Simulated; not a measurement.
Q: BeTe (zinc blende, F-43m) is relaxed with the unnamed program at the PBEsol level (PAW). What lattice parameters of the conventional cell result?

A: a = 5.604 Å.

Q: Is it a metal or does it have a gap at this level?

A: A gap of 1.84 eV, indirect.

Measured, for comparison: gap (eV) 2.80 [temperature not stated; as given in arXiv:1807.05623] against 1.84; a (Å) 5.626 [temperature not stated; as given in Fabio Bernardini, Maria Peressi, Vincenzo Fiorentini, Physical review. B, Condensed matter (2000), arXiv:cond-mat/0007180] against 5.604. The calculation is for a static lattice.

Symmetry was held in the PBEsol relaxation. Spin–orbit coupling is left out wherever it is not named.

Potentials: the later of the program's two PAW sets.
